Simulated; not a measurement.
CoP3:
```
CELL_PARAMETERS angstrom
     -3.84514     3.84514     3.84514
      3.84514    -3.84514     3.84514
      3.84514     3.84514    -3.84514
ATOMIC_POSITIONS crystal
  Co 0.00000 0.00000 0.50000
  Co 0.50000 0.50000 0.50000
  Co 0.00000 0.50000 0.00000
  Co 0.50000 0.00000 0.00000
  P  0.85446 0.65219 0.50665
  P  0.14554 0.34781 0.49335
  P  0.14554 0.65219 0.79773
  P  0.85446 0.34781 0.20227
  P  0.50665 0.85446 0.65219
  P  0.49335 0.14554 0.34781
  P  0.79773 0.14554 0.65219
  P  0.20227 0.85446 0.34781
  P  0.65219 0.50665 0.85446
  P  0.34781 0.49335 0.14554
  P  0.65219 0.79773 0.14554
  P  0.34781 0.20227 0.85446
```

This is the r²SCAN-relaxed structure.

Task: All from r²SCAN in a plane-wave PAW code, unless another level is named. Predict the electronic character.

Result: no gap, with almost no states at the Fermi level (zero-gap or semimetallic).

Task: And the formation energy from the elements (no fitted shifts)?

Result: -0.51 eV/atom.

Space group Im-3. The workflow started from a Materials Project entry (that database holds measured and hypothetical structures alike); the Crystallography Open Database files this formula in space group No. 204, but the cells were not matched. Whether it is the stable phase at ambient conditions was not checked. The r²SCAN relaxation kept the symmetry of its start; its stability against distortions is not shown here. No spin polarisation was allowed. The measured gap is 0.43 eV (temperature not stated; as given in Sangtae Kim, Miso Lee, Changho Hong et al., Scientific Data (2020), doi:10.1038/s41597-020-00723-8), which this level misses. The references are the lowest solids computed at this level, not always the standard phases.

Potentials: the later of the program's two PAW sets.
